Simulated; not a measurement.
# AlBH (quartet): inputs that go wrong at distance B1–Al2 = 1.569 Å

3 inputs are run for AlBH (quartet) as typed; the log has to tell whether the result can be used and what must change.

Computed with an electronic-structure code, Gaussian basis. Level: the settings change from run to run.

26 further runs of the same task are left out: 22 that didn't finish, 4 set aside as unsound or not needed.

## Step 1: What is computed

The geometry derives from a PBE0/def2-TZVP stationary point (not a proven minimum). One bond is set to the value named and the two fragments are kept rigid.

3 atoms, charge 0, spin multiplicity 4.

Atoms are counted from 1 here; the program's logs count them from 0.

Bond lengths: B1–Al2 1.569 Å, B1–H3 1.185 Å. Angles: Al2–B1–H3 180.0°.

## Step 2: Try 1

in.yaml

```yaml
crystal:
  periodic: [false, false, false]
  atoms:
    - {symbol: B, position_ang: [0.000000, 0.000000, 0.127967]}
    - {symbol: Al, position_ang: [0.000000, 0.000000, -1.441033]}
    - {symbol: H, position_ang: [0.000000, 0.000000, 1.313067]}
basis:
  gaussian: {orbitals: 6-31G}
magnetization: {spin_polarized: false, initial_magnetization: 3}
hamiltonian: {xc: r2scan}
correlation: {active_space: {window: {electrons: 5, orbitals: 5}}}
scf: {lower_state_search: light}
```

On the command line:

```console
dft run in.yaml --threads 1 --pin off --events-out ev --progress --plain --max-ram 2393MiB
```

Standard output:

```text
Error: invalid value for `correlation.active_space`: it starts from restricted Hartree–Fock orbitals; set hamiltonian.xc: hf without magnetization.spin_polarized
```

Run time: 0.03 s. Hardware: 1 thread of Arm Neoverse V1, shared host.

What is wrong: The run was refused. An active space is asked on a functional's orbitals. Cure: start from Hartree-Fock.

## Step 3: Try 2

in.yaml

```yaml
crystal:
  periodic: [false, false, false]
  atoms:
    - {symbol: B, position_ang: [0.000000, 0.000000, 0.127967]}
    - {symbol: Al, position_ang: [0.000000, 0.000000, -1.441033]}
    - {symbol: H, position_ang: [0.000000, 0.000000, 1.313067]}
basis:
  gaussian: {orbitals: 6-31G}
magnetization: {spin_polarized: false, initial_magnetization: 3}
correlation: {method: mrci, electrons: outside_noble_gas}
scf: {lower_state_search: full}
```

Launched as before.

Standard output:

```text
Error: YAML parse error: error: line 10 column 23: unknown variant `mrci`, expected one of mp2, rpa, ccsd, ccsd_t, bccd, bccd_t, ccsdt, ccsdt_q, ccsdt_q_b, ccsdtq, fci, sc_nevpt2, fic_nevpt4_sd, fic_mrcisd_q, fic_mrcisd_q_relaxed
  --> <input>:10:23
   |
 8 |   gaussian: {orbitals: 6-31G}
 9 | magnetization: {spin_polarized: false, initial_magnetization: 3}
10 | correlation: {method: mrci, electrons: outside_noble_gas}
   |                       ^ unknown variant `mrci`, expected one of mp2, rpa, ccsd, ccsd_t, bccd, bccd_t, ccsdt, ccsdt_q, ccsdt_q_b, ccsdtq, fci, sc_nevpt2, fic_nevpt4_sd, fic_mrcisd_q, fic_mrcisd_q_relaxed
11 | scf: {lower_state_search: full}
   |
```

It took 0.03 s on 1 thread of Arm Neoverse V1, shared host.

**Diagnosis.** The run was refused. The method's name isn't one that the program knows. Fix: name one from the list in the message.

## Step 4: Try 3

in.yaml

```yaml
crystal:
  periodic: [false, false, false]
  atoms:
    - {symbol: B, position_ang: [0.050000, 0.000000, -1.441033]}
    - {symbol: Al, position_ang: [0.000000, 0.000000, -1.441033]}
    - {symbol: H, position_ang: [0.000000, 0.000000, 1.313067]}
basis:
  gaussian: {orbitals: cc-pVDZ}
magnetization: {spin_polarized: true, initial_magnetization: 3}
correlation: {method: ccsd_t, electrons: all, diis_vectors: 4}
accuracy: high
```

The command is unchanged.

Standard output, cut to the lines that bear on the results:

```text
Functional definition: HF
  name "HF"
  cite "Fock, Z. Phys. 61, 126 (1930) doi:10.1007/BF01340294"
  parent pbe
[...]
584 factors; integrals over basis functions are off by at most 3.3e-9 eV
[...]
mean field 6549.22260869 eV, 240.6794916470 hartree, gradient 2.8e-8 eV, S^2 3.755637; 25 other end points of the search recorded, 0 dependent functions left out
determinant 6549.22260869 eV, 240.6794916470 hartree, with singles and doubles 6546.50560397 eV, 240.5796435650 hartree
determinant 6549.23930600 eV, 240.6801052615 hartree, with singles and doubles 6546.53599909 eV, 240.5807605652 hartree
determinant 6550.17168877 eV, 240.7143696964 hartree, with singles and doubles 6547.51152634 eV, 240.6166105304 hartree
determinant 6550.28206604 eV, 240.7184259864 hartree, with singles and doubles 6547.67207395 eV, 240.6225105461 hartree
[...]
determinant 6551.18468983 eV, 240.7515967987 hartree, with singles and doubles 6548.56890813 eV, 240.6554685943 hartree
determinant 6551.83936023 eV, 240.7756554921 hartree, with singles and doubles 6549.16906295 eV, 240.6775238772 hartree
determinant 6552.61594158 eV, 240.8041943305 hartree, with singles and doubles 6549.92827875 eV, 240.7054245433 hartree
determinant 6549.22260869 eV, 240.6794916470 hartree, with singles and doubles 6546.46447279 eV, 240.5781320222 hartree
determinant 6549.23930600 eV, 240.6801052615 hartree, with singles and doubles 6546.49592134 eV, 240.5792877348 hartree
reference 6549.22260869 eV, 240.6794916470 hartree; 11, 8 occupied and 26, 29 virtual orbitals, 584 factors
second order -2.39360938 eV of doubles, -0.00000000 eV of singles
cycle   1  -2.75813597 eV  change   -7.3e-8 eV  update   4.7e-6
[...]
cycle  14  -2.75813817 eV  change   5.6e-11 eV  update   1.7e-9
perturbative correction -0.03673133 eV, -0.0013498515 hartree
Total energy: 6546.42773920 eV, 240.5767820874 hartree
```

Run time: 14 s. Hardware: 1 thread of Arm Neoverse V1, shared host.

Diagnosis: The run converged, which proves nothing about the input. One atom lies on top of another. The shortest distance is 0.05 Å, against 1.19 Å in the geometry of step 1. Its energy belongs to another geometry. Fix: restore its position.

## Step 5: Summary

```csv
try,level,ended,cause,time
1,"CASSCF(5,5)/6-31G",refused,an active space is asked on a functional's orbitals,0.03 s
2,'mrci'/6-31G,refused,the method's name isn't one that the program knows,0.03 s
3,CCSD(T) on UHF/cc-pVDZ,converged,one atom lies on top of another,14 s
```

2 refused, 1 converged. The input that converges on a wrong geometry or spin is the dangerous one: no error points at it, so geometry and ⟨S²⟩ have to be checked.
